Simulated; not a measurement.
Species: HS, charge 0, doublet. HS (SMILES [SH], doublet).
B3LYP-D3(BJ)/def2-TZVP minimum from the program:
```xyz
2

S      0.0000     0.0000    -0.0793
H      0.0000     0.0000     1.2681
```
Charge 0, spin multiplicity 2.

Total energies in hartree. Open shells are spin-unrestricted; no spin-orbit coupling. Cores are frozen in correlated methods. No relativity. For partners of very few electrons the exact lower level stands in for a higher one.

```tsv
species	HF/cc-pV(T+d)Z	CCSD(T)/cc-pV(T+d)Z	HF/cc-pV(Q+d)Z	CCSD(T)/cc-pV(Q+d)Z	CCSD(T)/cc-pV(5+d)Z	CCSDT(Q)/cc-pV(5+d)Z
1: HS (SMILES [SH], doublet)	-398.10608	-398.28901	-398.10985	-398.30558	-398.31040	-398.31149
2: S (triplet)	-397.50938	-397.65444	-397.51264	-397.66785	-397.67178	-397.67275
3: H (doublet)	-0.49981	-0.49981	-0.49995	-0.49995	-0.49999	-0.49999
```

Problem. Work out the enthalpy of formation at 298 K (by atomisation, with harmonic B3LYP-D3(BJ) thermal terms and the atoms' measured values of the G2/97 table; no spin-orbit terms) in kcal/mol: take Hartree-Fock from cc-pV(Q+d)Z, extrapolate the CCSD(T) correlation energy as X^-3 (X = 3, 4), and add CCSDT(Q) - CCSD(T) in cc-pV(5+d)Z. The further terms named in the bracket sum to +0.19300 hartree. 1 hartree = 627.51 kcal/mol.

Solution. 
Species 1: correlation (64·(-0.19573) - 27·(-0.18293))/37 = -0.20507; step -0.00109; E1 = -398.10985 + (-0.20507) + (-0.00109) = -398.31601
Species 2: correlation (64·(-0.15521) - 27·(-0.14506))/37 = -0.16262; step -0.00097; E2 = -397.51264 + (-0.16262) + (-0.00097) = -397.67623
Species 3: correlation (64·(0.00000) - 27·(0.00000))/37 = 0.00000; step +0.00000; E3 = -0.49995 + (0.00000) + (+0.00000) = -0.49995
+1·E1 -1·E2 -1·E3 +0.19300 = 0.05317 hartree = 33.4 kcal/mol. Measured: 34.2 kcal/mol, 143.1 kJ/mol (G2/97 table in ASE (Curtiss et al.)); atomic spin-orbit terms, which the calculations lack, would raise the computed value, but the spin-orbit lowering of the ²Π radical HS itself, also lacking, largely cancels them. The composite differs from it by -0.8 kcal/mol; core, relativistic and spin-orbit terms are not in it.
